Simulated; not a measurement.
**C₃H₄N₂: geometry at several levels**

Wanted for C₃H₄N₂: geometry at several levels.

Computed with an electronic-structure code (the levels named in each step, unless a step's input says otherwise).

**What was measured.**

NIST CCCBDB Release 22 (SRD 101), experimental dipoles reports, for the gas of C3H4N2: dipole moment 3.667 D.

The results are compared with them further down.

## 1. Starting point

Bond lengths: C1–C2 1.364 Å, C2–N3 1.367 Å, N3–C4 1.355 Å, C1–N5 1.359 Å, C4–N5 1.301 Å, C1–H6 1.071 Å, C2–H7 1.070 Å, N3–H8 1.007 Å, C4–H9 1.072 Å. Angles: C1–C2–N3 105.6°, C1–C2–H7 131.9°, N3–C2–H7 122.5°, C2–C1–N5 110.1°, C2–C1–H6 129.0°, N5–C1–H6 120.9°, C2–N3–C4 106.6°, C2–N3–H8 126.2°, C4–N3–H8 127.1°, N3–C4–N5 111.8°, N3–C4–H9 123.2°, N5–C4–H9 125.0°, C1–N5–C4 105.8°.

As a file:

```xyz
9

C    -0.8909   -0.7364    0.0273
C    -0.9721    0.5995   -0.2377
N     0.3098    1.0678   -0.1642
C     1.0946    0.0051    0.1379
N     0.4007   -1.0890    0.2583
H    -1.6751   -1.4649    0.0672
H    -1.8031    1.2339   -0.4667
H     0.6040    2.0205   -0.3041
H     2.1571    0.0757    0.2597
```

## 2. A rough first relaxation, PBE-D4/def2-SVP

This run stands in another session on the same molecule. It ended at:

```xyz
9

C    -0.8951   -0.7526    0.0294
C    -0.9865    0.6045   -0.2405
N     0.3117    1.0698   -0.1637
C     1.1130   -0.0016    0.1423
N     0.4116   -1.1160    0.2651
H    -1.7122   -1.4845    0.0645
H    -1.8303    1.2623   -0.4730
H     0.6126    2.0341   -0.3088
H     2.2002    0.0963    0.2623
```

## 3. Relaxation, r2SCAN-D4/def2-TZVPP

Contents of input.yaml:

```yaml
crystal:
  periodic: [false, false, false]
  atoms:
    - { symbol: C, position_ang: [-0.89505715, -0.75264411, 0.0294362] }
    - { symbol: C, position_ang: [-0.9865489, 0.60447812, -0.24045407] }
    - { symbol: "N", position_ang: [0.31166894, 1.0697735, -0.1636848] }
    - { symbol: C, position_ang: [1.11299432, -0.00162447, 0.14234771] }
    - { symbol: "N", position_ang: [0.41157732, -1.11602392, 0.26509379] }
    - { symbol: H, position_ang: [-1.71223273, -1.48449689, 0.06451978] }
    - { symbol: H, position_ang: [-1.83029603, 1.26228785, -0.47303905] }
    - { symbol: H, position_ang: [0.61263179, 2.03409224, -0.30876838] }
    - { symbol: H, position_ang: [2.20023244, 0.09629768, 0.26229882] }
basis:
  gaussian: { orbitals: def2-TZVPP }
hamiltonian:
  xc: r2scan
  dispersion: d4
relax:
  f_tol: 0.002
  max_steps: 150
```

Run with:

```bash
> dft run input.yaml --threads 4 --pin off --max-ram 10240MiB --backend cpu --events-out ev --progress --plain --runs-dir out
```

The log of the run:

```text
Warning: RAYON_NUM_THREADS=4 ignored (pool sized by the plan → 4); use --threads N
The last accepted step is kept in <dir> (removed where the run ends without a failure and the disk answers)
Engine: dft, aarch64-unknown-linux-gnu
Functional definition: r2SCAN
  parameter k0 = 0.174
  parameter k1 = 0.065
  parameter a1 = 4.9479
  exchange = r2scan_x(k0 = k0, k1 = k1, a1 = a1)
  correlation = r2scan_c
1086 factors; their error is unknown
mean field evaluation 1: about -6145.6532 eV, gradient 6.3e1 eV
mean field evaluation 2: about -6131.7886 eV, gradient 1.0e2 eV
mean field evaluation 4: about -6154.3275 eV, gradient 1.2e1 eV
mean field evaluation 8: about -6154.6659 eV, gradient 3.0e-1 eV
mean field evaluation 16: about -6154.6420 eV, gradient 1.2e-2 eV
mean field -6154.64203743 eV, -226.1789231095 hartree, gradient 4.5e-5 eV, S^2 0.000000; 0 other end points of the search recorded, 0 dependent functions left out
the calculation of the forces begins
reference -6154.64204753 eV, -226.1789234806 hartree; 18, 18 occupied and 193, 193 virtual orbitals, 1086 factors
relax step   1: F+E_penalty+E_count = -6154.68494564 eV  Δ(F+E_penalty+E_count) = +0.000e0 eV  max|allowed force component| = 6.575e-1 eV/Å  Δτ_max = 0.0000 Å  (33 SCF iters, accepted)
these checks for a lower state are left out or cut short: starts, cluster_reference, orbital_swaps, neighbouring_geometries, increment
1086 factors; their error is unknown
mean field -6154.67758217 eV, -226.1802293543 hartree, gradient 1.9e-5 eV, S^2 0.000000; 0 other end points of the search recorded, 0 dependent functions left out
the calculation of the forces begins
reference -6154.67759221 eV, -226.1802297235 hartree; 18, 18 occupied and 193, 193 virtual orbitals, 1086 factors
relax step   2: F+E_penalty+E_count = -6154.72052006 eV  Δ(F+E_penalty+E_count) = -3.557e-2 eV  max|allowed force component| = 1.788e-1 eV/Å  Δτ_max = 0.0211 Å  (37 SCF iters, accepted)
these checks for a lower state are left out or cut short: starts, cluster_reference, orbital_swaps, neighbouring_geometries, increment
1086 factors; their error is unknown
mean field evaluation 32: about -6154.6807 eV, gradient 3.1e-4 eV
mean field -6154.68069050 eV, -226.1803435833 hartree, gradient 1.9e-5 eV, S^2 0.000000; 0 other end points of the search recorded, 0 dependent functions left out
the calculation of the forces begins
reference -6154.68070052 eV, -226.1803439517 hartree; 18, 18 occupied and 193, 193 virtual orbitals, 1086 factors
relax step   3: F+E_penalty+E_count = -6154.72363751 eV  Δ(F+E_penalty+E_count) = -3.117e-3 eV  max|allowed force component| = 3.045e-2 eV/Å  Δτ_max = 0.0075 Å  (37 SCF iters, accepted)
these checks for a lower state are left out or cut short: starts, cluster_reference, orbital_swaps, neighbouring_geometries, increment
1086 factors; their error is unknown
mean field -6154.68071109 eV, -226.1803443401 hartree, gradient 1.9e-5 eV, S^2 0.000000; 0 other end points of the search recorded, 0 dependent functions left out
the calculation of the forces begins
reference -6154.68072111 eV, -226.1803447085 hartree; 18, 18 occupied and 193, 193 virtual orbitals, 1086 factors
relax step   4: F+E_penalty+E_count = -6154.72365782 eV  Δ(F+E_penalty+E_count) = -2.032e-5 eV  max|allowed force component| = 1.603e-2 eV/Å  Δτ_max = 0.0008 Å  (37 SCF iters, accepted)
these checks for a lower state are left out or cut short: starts, cluster_reference, orbital_swaps, neighbouring_geometries, increment
1086 factors; their error is unknown
mean field -6154.68072168 eV, -226.1803447295 hartree, gradient 1.9e-5 eV, S^2 0.000000; 0 other end points of the search recorded, 0 dependent functions left out
the calculation of the forces begins
reference -6154.68073171 eV, -226.1803450979 hartree; 18, 18 occupied and 193, 193 virtual orbitals, 1086 factors
relax step   5: F+E_penalty+E_count = -6154.72366813 eV  Δ(F+E_penalty+E_count) = -1.031e-5 eV  max|allowed force component| = 1.159e-3 eV/Å  Δτ_max = 0.0011 Å  (37 SCF iters, accepted)
1086 factors; their error is unknown
mean field evaluation 64: about -6154.7048 eV, gradient 2.8e-1 eV
mean field -6154.68072168 eV, -226.1803447295 hartree, gradient 1.9e-5 eV, S^2 0.000000; 1 other end points of the search recorded, 0 dependent functions left out
the calculation of the forces begins
reference -6154.68073171 eV, -226.1803450979 hartree; 18, 18 occupied and 193, 193 virtual orbitals, 1086 factors
Total energy: -6154.72367816 eV, -226.1819233507 hartree
Atom 0 at    -0.893789    -0.741396     0.027448 Å, force    -0.001077     0.000296    -0.000097 eV/Å
Atom 1 at    -0.982229     0.598951    -0.238859 Å, force     0.001159     0.000342     0.000054 eV/Å
Atom 2 at     0.309147     1.063708    -0.162746 Å, force    -0.000613    -0.000987     0.000149 eV/Å
Atom 3 at     1.105824     0.001709     0.140852 Å, force    -0.000547     0.000776    -0.000625 eV/Å
Atom 4 at     0.409568    -1.103822     0.262479 Å, force     0.000895    -0.000782     0.000367 eV/Å
Atom 5 at    -1.693292    -1.464246     0.063144 Å, force    -0.000390    -0.000003    -0.000107 eV/Å
Atom 6 at    -1.810864     1.247291    -0.467824 Å, force     0.000100     0.000178     0.000030 eV/Å
Atom 7 at     0.606335     2.013751    -0.305654 Å, force    -0.000150    -0.000379     0.000050 eV/Å
Atom 8 at     2.174269     0.096195     0.258910 Å, force     0.000623     0.000560     0.000179 eV/Å
Dipole moment:    -0.005333     0.762887    -0.145855 e Å
```

Run time: 17 s. Hardware: 4 threads of Arm Neoverse V2, shared host; peak memory 0.46 GiB.

Relaxation path:

| step | energy from step 1 (eV) | largest force component (eV/Å) |
| --- | --- | --- |
| 1 | 0.0000 | 0.6575 |
| 2 | -0.0356 | 0.1788 |
| 3 | -0.0387 | 0.0305 |
| 4 | -0.0387 | 0.0160 |
| 5 | -0.0387 | 0.0012 |

Step 1 is the start.

Before: Bond lengths: C1–C2 1.387 Å, C2–N3 1.381 Å, N3–C4 1.372 Å, C1–N5 1.377 Å, C4–N5 1.322 Å, C1–H6 1.098 Å, C2–H7 1.095 Å, N3–H8 1.021 Å, C4–H9 1.098 Å. Angles: C1–C2–N3 104.9°, C1–C2–H7 132.9°, N3–C2–H7 122.3°, C2–C1–N5 110.7°, C2–C1–H6 127.6°, N5–C1–H6 121.7°, C2–N3–C4 107.3°, C2–N3–H8 126.0°, C4–N3–H8 126.7°, N3–C4–N5 111.6°, N3–C4–H9 122.2°, N5–C4–H9 126.2°, C1–N5–C4 105.4°.

After: Bond lengths: C1–C2 1.369 Å, C2–N3 1.375 Å, N3–C4 1.362 Å, C1–N5 1.373 Å, C4–N5 1.312 Å, C1–H6 1.078 Å, C2–H7 1.077 Å, N3–H8 1.006 Å, C4–H9 1.079 Å. Angles: C1–C2–N3 105.0°, C1–C2–H7 132.9°, N3–C2–H7 122.1°, C2–C1–N5 110.7°, C2–C1–H6 127.9°, N5–C1–H6 121.4°, C2–N3–C4 107.4°, C2–N3–H8 126.1°, C4–N3–H8 126.5°, N3–C4–N5 111.5°, N3–C4–H9 122.4°, N5–C4–H9 126.1°, C1–N5–C4 105.4°.

## 4. Relaxation, B3LYP-D4/def2-TZVPP

Changes to input.yaml since step 3:

```diff
@@ -15,3 +15,3 @@
 hamiltonian:
-  xc: r2scan
+  xc: { name: B3LYP }
   dispersion: d4
```

Run with:

```bash
> dft run input.yaml --threads 4 --pin off --max-ram 10240MiB --backend cpu --events-out ev --progress --plain --runs-dir out
```

The log of the run:

```text
Warning: RAYON_NUM_THREADS=4 ignored (pool sized by the plan → 4); use --threads N
[... 2 set-up lines as earlier in the session ...]
Functional definition: B3LYP
  parameter a0 = 0.2
  parameter ax = 0.72
  parameter ac = 0.81
  exchange = (1 - a0 - ax)*slater_x + ax*b88_x + a0*exact_x
  correlation = (1 - ac)*vwn_rpa_c + ac*lyp_c
1086 factors; their error is unknown
mean field evaluation 1: about -6149.6141 eV, gradient 6.2e1 eV
mean field evaluation 2: about -6138.6881 eV, gradient 9.2e1 eV
mean field evaluation 4: about -6157.9414 eV, gradient 1.0e1 eV
mean field evaluation 8: about -6158.1580 eV, gradient 5.4e-1 eV
mean field evaluation 16: about -6158.1584 eV, gradient 5.5e-4 eV
mean field -6158.15835212 eV, -226.3081452907 hartree, gradient 1.1e-5 eV, S^2 0.000000; 0 other end points of the search recorded, 0 dependent functions left out
the calculation of the forces begins
reference -6158.15858340 eV, -226.3081537903 hartree; 18, 18 occupied and 193, 193 virtual orbitals, 1086 factors
relax step   1: F+E_penalty+E_count = -6158.44918871 eV  Δ(F+E_penalty+E_count) = +0.000e0 eV  max|allowed force component| = 7.289e-1 eV/Å  Δτ_max = 0.0000 Å  (32 SCF iters, accepted)
these checks for a lower state are left out or cut short: starts, cluster_reference, orbital_swaps, neighbouring_geometries, increment
1086 factors; their error is unknown
mean field -6158.20030734 eV, -226.3096871167 hartree, gradient 2.1e-5 eV, S^2 0.000000; 0 other end points of the search recorded, 0 dependent functions left out
the calculation of the forces begins
reference -6158.20053732 eV, -226.3096955684 hartree; 18, 18 occupied and 193, 193 virtual orbitals, 1086 factors
relax step   2: F+E_penalty+E_count = -6158.49191197 eV  Δ(F+E_penalty+E_count) = -4.272e-2 eV  max|allowed force component| = 2.272e-1 eV/Å  Δτ_max = 0.0225 Å  (33 SCF iters, accepted)
these checks for a lower state are left out or cut short: starts, cluster_reference, orbital_swaps, neighbouring_geometries, increment
1086 factors; their error is unknown
mean field evaluation 32: about -6158.2038 eV, gradient 1.1e-2 eV
mean field -6158.20378566 eV, -226.3098149425 hartree, gradient 2.1e-5 eV, S^2 0.000000; 0 other end points of the search recorded, 0 dependent functions left out
the calculation of the forces begins
reference -6158.20401517 eV, -226.3098233768 hartree; 18, 18 occupied and 193, 193 virtual orbitals, 1086 factors
relax step   3: F+E_penalty+E_count = -6158.49567135 eV  Δ(F+E_penalty+E_count) = -3.759e-3 eV  max|allowed force component| = 4.183e-2 eV/Å  Δτ_max = 0.0083 Å  (33 SCF iters, accepted)
these checks for a lower state are left out or cut short: starts, cluster_reference, orbital_swaps, neighbouring_geometries, increment
1086 factors; their error is unknown
mean field -6158.20383089 eV, -226.3098166047 hartree, gradient 2.1e-5 eV, S^2 0.000000; 0 other end points of the search recorded, 0 dependent functions left out
the calculation of the forces begins
reference -6158.20406041 eV, -226.3098250393 hartree; 18, 18 occupied and 193, 193 virtual orbitals, 1086 factors
relax step   4: F+E_penalty+E_count = -6158.49570809 eV  Δ(F+E_penalty+E_count) = -3.673e-5 eV  max|allowed force component| = 2.190e-2 eV/Å  Δτ_max = 0.0007 Å  (33 SCF iters, accepted)
these checks for a lower state are left out or cut short: starts, cluster_reference, orbital_swaps, neighbouring_geometries, increment
1086 factors; their error is unknown
mean field -6158.20385160 eV, -226.3098173657 hartree, gradient 2.1e-5 eV, S^2 0.000000; 0 other end points of the search recorded, 0 dependent functions left out
the calculation of the forces begins
reference -6158.20408110 eV, -226.3098257999 hartree; 18, 18 occupied and 193, 193 virtual orbitals, 1086 factors
relax step   5: F+E_penalty+E_count = -6158.49572348 eV  Δ(F+E_penalty+E_count) = -1.540e-5 eV  max|allowed force component| = 1.061e-3 eV/Å  Δτ_max = 0.0008 Å  (33 SCF iters, accepted)
1086 factors; their error is unknown
mean field evaluation 64: about -6158.2039 eV, gradient 5.3e-2 eV
mean field -6158.20385160 eV, -226.3098173657 hartree, gradient 2.1e-5 eV, S^2 0.000000; 1 other end points of the search recorded, 0 dependent functions left out
the calculation of the forces begins
reference -6158.20408110 eV, -226.3098257999 hartree; 18, 18 occupied and 193, 193 virtual orbitals, 1086 factors
Total energy: -6158.49595299 eV, -226.3205518939 hartree
Atom 0 at    -0.894967    -0.740136     0.027060 Å, force    -0.001061     0.000134    -0.000045 eV/Å
Atom 1 at    -0.981943     0.598274    -0.238689 Å, force     0.000849     0.000172     0.000001 eV/Å
Atom 2 at     0.309929     1.064746    -0.162849 Å, force    -0.000477    -0.000664     0.000119 eV/Å
Atom 3 at     1.106346     0.002172     0.140822 Å, force     0.000153     0.000314    -0.000338 eV/Å
Atom 4 at     0.410034    -1.100444     0.261899 Å, force    -0.000039     0.000014     0.000013 eV/Å
Atom 5 at    -1.693493    -1.461239     0.062537 Å, force     0.000149    -0.000233     0.000042 eV/Å
Atom 6 at    -1.812530     1.241119    -0.466851 Å, force    -0.000107     0.000061     0.000009 eV/Å
Atom 7 at     0.608396     2.013242    -0.305305 Å, force     0.000258    -0.000282     0.000090 eV/Å
Atom 8 at     2.173198     0.094406     0.259126 Å, force     0.000275     0.000485     0.000108 eV/Å
Dipole moment:    -0.008403     0.762234    -0.146122 e Å
```

Run time: 14 s. Hardware: 4 threads of Arm Neoverse V2, shared host; peak memory 0.46 GiB.

Step by step:

```csv
step,E - E(step 1) (eV),largest force component (eV/Å)
1,0.0000,0.7289
2,-0.0427,0.2272
3,-0.0465,0.0418
4,-0.0465,0.0219
5,-0.0465,0.0011
```

Step 1 is the start.

Before: Bond lengths: C1–C2 1.387 Å, C2–N3 1.381 Å, N3–C4 1.372 Å, C1–N5 1.377 Å, C4–N5 1.322 Å, C1–H6 1.098 Å, C2–H7 1.095 Å, N3–H8 1.021 Å, C4–H9 1.098 Å. Angles: C1–C2–N3 104.9°, C1–C2–H7 132.9°, N3–C2–H7 122.3°, C2–C1–N5 110.7°, C2–C1–H6 127.6°, N5–C1–H6 121.7°, C2–N3–C4 107.3°, C2–N3–H8 126.0°, C4–N3–H8 126.7°, N3–C4–N5 111.6°, N3–C4–H9 122.2°, N5–C4–H9 126.2°, C1–N5–C4 105.4°.

After: Bond lengths: C1–C2 1.367 Å, C2–N3 1.376 Å, N3–C4 1.362 Å, C1–N5 1.374 Å, C4–N5 1.310 Å, C1–H6 1.077 Å, C2–H7 1.075 Å, N3–H8 1.004 Å, C4–H9 1.077 Å. Angles: C1–C2–N3 105.2°, C1–C2–H7 132.5°, N3–C2–H7 122.3°, C2–C1–N5 110.5°, C2–C1–H6 127.9°, N5–C1–H6 121.5°, C2–N3–C4 107.3°, C2–N3–H8 126.3°, C4–N3–H8 126.5°, N3–C4–N5 111.5°, N3–C4–H9 122.5°, N5–C4–H9 126.0°, C1–N5–C4 105.6°.

## 5. Geometries side by side

| level | C1–C2 (Å) | C1–N5 (Å) | C2–N3 (Å) | rotational constants (MHz) | dipole (D) | CPU time |
| --- | --- | --- | --- | --- | --- | --- |
| r2SCAN-D4/def2-TZVPP | 1.3694 | 1.3731 | 1.3746 | 9796.4, 9437.6, 4806.8 | 3.73 | 66 s |
| B3LYP-D4/def2-TZVPP | 1.3673 | 1.3740 | 1.3756 | 9785, 9463.8, 4810.9 | 3.73 | 52 s |

Constants are for the commonest isotopes at the equilibrium geometry; times are CPU times of the relaxations.

## 6. Results

```
                    quantity    value
C1–C2 at B3LYP-D4/def2-TZVPP  1.367 Å
C1–N5 at B3LYP-D4/def2-TZVPP  1.374 Å
C2–N3 at B3LYP-D4/def2-TZVPP  1.376 Å
```

In words: The C1–C2 distance spreads over 0.002 Å, from B3LYP-D4/def2-TZVPP (shortest) to r2SCAN-D4/def2-TZVPP. A measured dipole moment of C3H4N2 is 3.667 D (NIST CCCBDB Release 22 (SRD 101), experimental dipoles); the calculated 3.73 D misses it by +1.7 %. That is B3LYP-D4/def2-TZVPP.
